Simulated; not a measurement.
# C₂H₃FN₂: a few dozen steps of dynamics

What does C₂H₃FN₂ do in its first 50 fs with a Langevin thermostat, with the temperature set to 1500 K?

Program: an electronic-structure code, Gaussian basis. Level of theory: BLYP/6-31G*. These are calculated values, not measurements.

## (1) The geometry

An earlier PBE0-D4/def2-TZVP relaxation fixed the geometry.

SMILES `NC1=NC1F`, 8 atoms, charge 0, spin multiplicity 1.

Atoms are counted from 1 here; the program's logs count them from 0.

Bond lengths: N1–C2 1.328 Å, N1–H6 1.003 Å, N1–H7 1.007 Å, C2–N3 1.273 Å, C2–C4 1.414 Å, N3–C4 1.456 Å, C4–F5 1.372 Å, C4–H8 1.087 Å. Angles: C2–N1–H6 119.9°, C2–N1–H7 119.4°, H6–N1–H7 118.3°, N1–C2–N3 142.1°, N1–C2–C4 152.5°, N3–C2–C4 65.4°, C2–N3–C4 62.0°, C2–C4–N3 52.7°, C2–C4–F5 119.3°, C2–C4–H8 126.5°, N3–C4–F5 117.4°, N3–C4–H8 120.8°, F5–C4–H8 109.4°.

## (2) Dynamics

The input, in.yaml:

```yaml
crystal:
  periodic: [false, false, false]
  atoms:
    - {symbol: N, position_ang: [-0.086683, 1.397070, -0.349229]}
    - {symbol: C, position_ang: [0.096713, 0.199731, 0.196194]}
    - {symbol: N, position_ang: [0.695823, -0.387042, 1.154531]}
    - {symbol: C, position_ang: [-0.102287, -1.199148, 0.246660]}
    - {symbol: F, position_ang: [0.570909, -2.005659, -0.636237]}
    - {symbol: H, position_ang: [-0.562094, 1.478214, -1.228338]}
    - {symbol: H, position_ang: [0.472837, 2.173143, -0.036617]}
    - {symbol: H, position_ang: [-0.993017, -1.713409, 0.597239]}
basis:
  gaussian: {orbitals: "6-31G*"}
hamiltonian: {xc: {name: BLYP}}
md: {timestep: 1 fs, n_steps: 50, ensemble: nvt_langevin, temperature: 1500, initial_velocities: maxwell_boltzmann, friction: 0.01, seed: 603}
```

Started as:

```
$ dft run in.yaml --threads 2 --pin off --events-out ev --progress --plain --max-ram 4352MiB
```

What it wrote:

```text
Functional definition: BLYP
  name "BLYP"
  cite "Becke, Phys. Rev. A 38, 3098 (1988) doi:10.1103/PhysRevA.38.3098"
  cite "Lee, Yang & Parr, Phys. Rev. B 37, 785 (1988) doi:10.1103/PhysRevB.37.785"
  parameter beta = 0.0042
  parameter a = 0.04918
  parameter b = 0.132
  parameter c = 0.2533
  parameter d = 0.349
  exchange = b88_x(beta = beta)
  correlation = lyp_c(a = a, b = b, c = c, d = d)
942 factors; their error is unknown
mean field evaluation 1: about -7807.6680 eV, gradient 6.3e1 eV
mean field evaluation 2: about -7796.2700 eV, gradient 9.3e1 eV
mean field evaluation 4: about -7815.5860 eV, gradient 6.2e0 eV
mean field evaluation 8: about -7815.6609 eV, gradient 1.8e-1 eV
mean field evaluation 16: about -7815.5882 eV, gradient 3.0e-4 eV
mean field -7815.58822724 eV, -287.2175697553 hartree, gradient 1.4e-5 eV, S^2 0.000000; 0 other end points of the search recorded, 0 dependent functions left out
the calculation of the forces begins
reference -7815.58846048 eV, -287.2175783267 hartree; 19, 19 occupied and 62, 62 virtual orbitals, 942 factors
md step     0: t =     0.00 fs  T =  1312.5 K  F+E_penalty+E_count = -7815.58822724 eV  E_kin = 1.357230 eV  (29 SCF iters)
these checks for a lower state are left out or cut short: starts, cluster_reference, orbital_swaps, neighbouring_geometries, increment
942 factors; their error is unknown
mean field -7815.43772344 eV, -287.2120388426 hartree, gradient 7.4e-6 eV, S^2 0.000000; 0 other end points of the search recorded, 0 dependent functions left out
the calculation of the forces begins
reference -7815.43795777 eV, -287.2120474538 hartree; 19, 19 occupied and 62, 62 virtual orbitals, 942 factors
md step     1: t =     1.00 fs  T =  1203.8 K  F+E_penalty+E_count = -7815.43772344 eV  E_kin = 1.244844 eV  (31 SCF iters)
these checks for a lower state are left out or cut short: starts, cluster_reference, orbital_swaps, neighbouring_geometries, increment
942 factors; their error is unknown
mean field evaluation 32: about -7815.2120 eV, gradient 5.0e-3 eV
mean field -7815.21196654 eV, -287.2037424294 hartree, gradient 7.9e-6 eV, S^2 0.000000; 0 other end points of the search recorded, 0 dependent functions left out
the calculation of the forces begins
reference -7815.21220301 eV, -287.2037511195 hartree; 19, 19 occupied and 62, 62 virtual orbitals, 942 factors
md step     2: t =     2.00 fs  T =   937.2 K  F+E_penalty+E_count = -7815.21196654 eV  E_kin = 0.969185 eV  (31 SCF iters)
[... from here on, the SCF cycles and remarks between the steps are left out ...]
md step     3: t =     3.00 fs  T =   847.0 K  F+E_penalty+E_count = -7815.12696772 eV  E_kin = 0.875833 eV  (31 SCF iters)
md step     4: t =     4.00 fs  T =   795.1 K  F+E_penalty+E_count = -7815.11113267 eV  E_kin = 0.822186 eV  (31 SCF iters)
md step     5: t =     5.00 fs  T =   834.5 K  F+E_penalty+E_count = -7815.14477040 eV  E_kin = 0.862981 eV  (31 SCF iters)
md step     6: t =     6.00 fs  T =  1070.6 K  F+E_penalty+E_count = -7815.24158863 eV  E_kin = 1.107122 eV  (32 SCF iters)
md step     7: t =     7.00 fs  T =  1139.7 K  F+E_penalty+E_count = -7815.29028079 eV  E_kin = 1.178546 eV  (32 SCF iters)
md step     8: t =     8.00 fs  T =   847.3 K  F+E_penalty+E_count = -7815.08559417 eV  E_kin = 0.876210 eV  (31 SCF iters)
md step     9: t =     9.00 fs  T =   557.2 K  F+E_penalty+E_count = -7814.80499848 eV  E_kin = 0.576227 eV  (33 SCF iters)
md step    10: t =    10.00 fs  T =   657.9 K  F+E_penalty+E_count = -7814.94627308 eV  E_kin = 0.680339 eV  (31 SCF iters)
md step    11: t =    11.00 fs  T =   855.7 K  F+E_penalty+E_count = -7815.15732306 eV  E_kin = 0.884911 eV  (32 SCF iters)
md step    12: t =    12.00 fs  T =   751.6 K  F+E_penalty+E_count = -7815.10570333 eV  E_kin = 0.777176 eV  (32 SCF iters)
md step    13: t =    13.00 fs  T =   634.6 K  F+E_penalty+E_count = -7814.95342719 eV  E_kin = 0.656219 eV  (31 SCF iters)
md step    14: t =    14.00 fs  T =   541.7 K  F+E_penalty+E_count = -7814.76000707 eV  E_kin = 0.560177 eV  (33 SCF iters)
md step    15: t =    15.00 fs  T =   411.0 K  F+E_penalty+E_count = -7814.60178355 eV  E_kin = 0.425032 eV  (33 SCF iters)
md step    16: t =    16.00 fs  T =   507.7 K  F+E_penalty+E_count = -7814.59299631 eV  E_kin = 0.524964 eV  (33 SCF iters)
md step    17: t =    17.00 fs  T =   792.5 K  F+E_penalty+E_count = -7814.79275534 eV  E_kin = 0.819540 eV  (34 SCF iters)
md step    18: t =    18.00 fs  T =  1136.3 K  F+E_penalty+E_count = -7815.11214580 eV  E_kin = 1.175056 eV  (51 SCF iters)
md step    19: t =    19.00 fs  T =  1242.8 K  F+E_penalty+E_count = -7815.25690455 eV  E_kin = 1.285159 eV  (32 SCF iters)
md step    20: t =    20.00 fs  T =  1046.7 K  F+E_penalty+E_count = -7814.95318302 eV  E_kin = 1.082413 eV  (32 SCF iters)
md step    21: t =    21.00 fs  T =   882.7 K  F+E_penalty+E_count = -7814.65871513 eV  E_kin = 0.912778 eV  (32 SCF iters)
md step    22: t =    22.00 fs  T =  1153.0 K  F+E_penalty+E_count = -7814.90677003 eV  E_kin = 1.192263 eV  (32 SCF iters)
md step    23: t =    23.00 fs  T =  1496.0 K  F+E_penalty+E_count = -7815.13529435 eV  E_kin = 1.546974 eV  (32 SCF iters)
md step    24: t =    24.00 fs  T =  1320.7 K  F+E_penalty+E_count = -7814.95356381 eV  E_kin = 1.365748 eV  (32 SCF iters)
md step    25: t =    25.00 fs  T =   926.9 K  F+E_penalty+E_count = -7814.62250271 eV  E_kin = 0.958480 eV  (32 SCF iters)
md step    26: t =    26.00 fs  T =   807.6 K  F+E_penalty+E_count = -7814.44147390 eV  E_kin = 0.835111 eV  (32 SCF iters)
md step    27: t =    27.00 fs  T =   813.8 K  F+E_penalty+E_count = -7814.50585468 eV  E_kin = 0.841486 eV  (32 SCF iters)
md step    28: t =    28.00 fs  T =  1072.0 K  F+E_penalty+E_count = -7814.75614243 eV  E_kin = 1.108511 eV  (31 SCF iters)
md step    29: t =    29.00 fs  T =  1444.1 K  F+E_penalty+E_count = -7814.99849530 eV  E_kin = 1.493340 eV  (32 SCF iters)
md step    30: t =    30.00 fs  T =  1296.6 K  F+E_penalty+E_count = -7814.90640936 eV  E_kin = 1.340786 eV  (32 SCF iters)
md step    31: t =    31.00 fs  T =  1194.3 K  F+E_penalty+E_count = -7814.59465834 eV  E_kin = 1.235048 eV  (32 SCF iters)
md step    32: t =    32.00 fs  T =  1352.1 K  F+E_penalty+E_count = -7814.61854549 eV  E_kin = 1.398160 eV  (32 SCF iters)
md step    33: t =    33.00 fs  T =  1615.2 K  F+E_penalty+E_count = -7814.93727068 eV  E_kin = 1.670273 eV  (32 SCF iters)
md step    34: t =    34.00 fs  T =  1801.3 K  F+E_penalty+E_count = -7814.96903089 eV  E_kin = 1.862681 eV  (32 SCF iters)
md step    35: t =    35.00 fs  T =  1433.2 K  F+E_penalty+E_count = -7814.65269356 eV  E_kin = 1.482032 eV  (33 SCF iters)
md step    36: t =    36.00 fs  T =  1047.7 K  F+E_penalty+E_count = -7814.32258236 eV  E_kin = 1.083424 eV  (33 SCF iters)
md step    37: t =    37.00 fs  T =  1078.0 K  F+E_penalty+E_count = -7814.21212424 eV  E_kin = 1.114729 eV  (32 SCF iters)
md step    38: t =    38.00 fs  T =  1254.2 K  F+E_penalty+E_count = -7814.39709859 eV  E_kin = 1.296934 eV  (32 SCF iters)
md step    39: t =    39.00 fs  T =  1616.6 K  F+E_penalty+E_count = -7814.73625461 eV  E_kin = 1.671649 eV  (33 SCF iters)
md step    40: t =    40.00 fs  T =  1654.0 K  F+E_penalty+E_count = -7814.80073543 eV  E_kin = 1.710366 eV  (32 SCF iters)
md step    41: t =    41.00 fs  T =  1495.8 K  F+E_penalty+E_count = -7814.50748696 eV  E_kin = 1.546792 eV  (32 SCF iters)
md step    42: t =    42.00 fs  T =  1513.2 K  F+E_penalty+E_count = -7814.52751592 eV  E_kin = 1.564786 eV  (33 SCF iters)
md step    43: t =    43.00 fs  T =  1611.4 K  F+E_penalty+E_count = -7814.77689775 eV  E_kin = 1.666288 eV  (32 SCF iters)
md step    44: t =    44.00 fs  T =  1822.6 K  F+E_penalty+E_count = -7814.97505952 eV  E_kin = 1.884733 eV  (31 SCF iters)
md step    45: t =    45.00 fs  T =  1722.8 K  F+E_penalty+E_count = -7814.88758195 eV  E_kin = 1.781475 eV  (32 SCF iters)
md step    46: t =    46.00 fs  T =  1724.6 K  F+E_penalty+E_count = -7814.64461196 eV  E_kin = 1.783409 eV  (32 SCF iters)
md step    47: t =    47.00 fs  T =  1759.1 K  F+E_penalty+E_count = -7814.50978462 eV  E_kin = 1.819094 eV  (33 SCF iters)
md step    48: t =    48.00 fs  T =  1796.1 K  F+E_penalty+E_count = -7814.56696745 eV  E_kin = 1.857345 eV  (32 SCF iters)
md step    49: t =    49.00 fs  T =  1727.6 K  F+E_penalty+E_count = -7814.65295229 eV  E_kin = 1.786507 eV  (31 SCF iters)
these checks for a lower state are left out or cut short: starts, cluster_reference, orbital_swaps, neighbouring_geometries, increment
942 factors; their error is unknown
mean field -7814.57800591 eV, -287.1804448059 hartree, gradient 8.0e-6 eV, S^2 0.000000; 0 other end points of the search recorded, 0 dependent functions left out
the calculation of the forces begins
reference -7814.57823483 eV, -287.1804532185 hartree; 19, 19 occupied and 62, 62 virtual orbitals, 942 factors
942 factors; their error is unknown
mean field evaluation 416: about -7814.5780 eV, gradient 5.3e-3 eV
mean field -7814.57800591 eV, -287.1804448059 hartree, gradient 8.1e-6 eV, S^2 0.000000; 1 other end points of the search recorded, 0 dependent functions left out
the calculation of the forces begins
reference -7814.57823483 eV, -287.1804532185 hartree; 19, 19 occupied and 62, 62 virtual orbitals, 942 factors
md step    50: t =    50.00 fs  T =  1653.8 K  F+E_penalty+E_count = -7814.57800591 eV  E_kin = 1.710173 eV  (52 SCF iters)
Total energy: -7814.57823483 eV, -287.1804532185 hartree
Atom 0 at    -0.561709     1.347697    -0.566122 Å, force     3.743413     2.094618     5.727369 eV/Å
Atom 1 at     0.095543     0.317881    -0.050456 Å, force    -1.507055    -0.882763    -1.426523 eV/Å
Atom 2 at     0.907856     0.192547     0.912737 Å, force     1.641604    -0.880039     1.842422 eV/Å
Atom 3 at     0.121055    -1.000754     0.446228 Å, force    -2.650195    -2.650356     1.195052 eV/Å
Atom 4 at     0.641519    -2.128439    -0.235142 Å, force     0.313874     0.991745     0.158956 eV/Å
Atom 5 at    -1.043515     1.364612    -1.357524 Å, force    -2.638079     0.393566    -4.453785 eV/Å
Atom 6 at    -0.146098     2.169953    -0.009554 Å, force    -1.323952    -0.330220    -1.921741 eV/Å
Atom 7 at    -0.833629    -1.468129     1.089366 Å, force     2.420389     1.263449    -1.121750 eV/Å
Dipole moment:    -0.512637     0.573009    -0.398296 e Å
```

It took 56 s on 2 threads of Arm Neoverse V1, shared host.

## (3) The trajectory

Every 4 steps, with energies from the start:

| time (fs) | T (K) | potential (meV) | C4–H8 (Å) |
| --- | --- | --- | --- |
| 0.0 | 1312 | 0.0 | 1.087 |
| 4.0 | 795 | 477.1 | 1.288 |
| 8.0 | 847 | 502.6 | 1.000 |
| 12.0 | 752 | 482.5 | 1.162 |
| 16.0 | 508 | 995.2 | 1.312 |
| 20.0 | 1047 | 635.0 | 1.003 |
| 24.0 | 1321 | 634.7 | 1.157 |
| 28.0 | 1072 | 832.1 | 1.247 |
| 32.0 | 1352 | 969.7 | 0.964 |
| 36.0 | 1048 | 1265.6 | 1.240 |
| 40.0 | 1654 | 787.5 | 1.145 |
| 44.0 | 1823 | 613.2 | 1.025 |
| 48.0 | 1796 | 1021.3 | 1.295 |

Positions (Å) and forces (eV/Å) at 50.0 fs:

```xyz
8

N    -0.562    1.348   -0.566    3.743    2.095    5.727
C     0.096    0.318   -0.050   -1.507   -0.883   -1.427
N     0.908    0.193    0.913    1.642   -0.880    1.842
C     0.121   -1.001    0.446   -2.650   -2.650    1.195
F     0.642   -2.128   -0.235    0.314    0.992    0.159
H    -1.044    1.365   -1.358   -2.638    0.394   -4.454
H    -0.146    2.170   -0.010   -1.324   -0.330   -1.922
H    -0.834   -1.468    1.089    2.420    1.263   -1.122
```

## (4) Outcome

```
                         quantity                            value
                           length               50 steps of 1.0 fs
temperature, first and last frame                     1312, 1654 K
         temperature, second half  mean 1432 K, from 808 to 1823 K
           swing of the potential                         1376 meV
                   range of C4–H8                 0.950 to 1.322 Å
```

**Reading.** From 1312 K at the start the temperature swings between 411 and 1823 K: with 8 atoms there is no steady value. The first value differs from the one set because the log counts other degrees of freedom than the draw of velocities did. C4–H8 swings most, by 0.37 Å; no bond breaks. A run of 50 fs gives no averages.
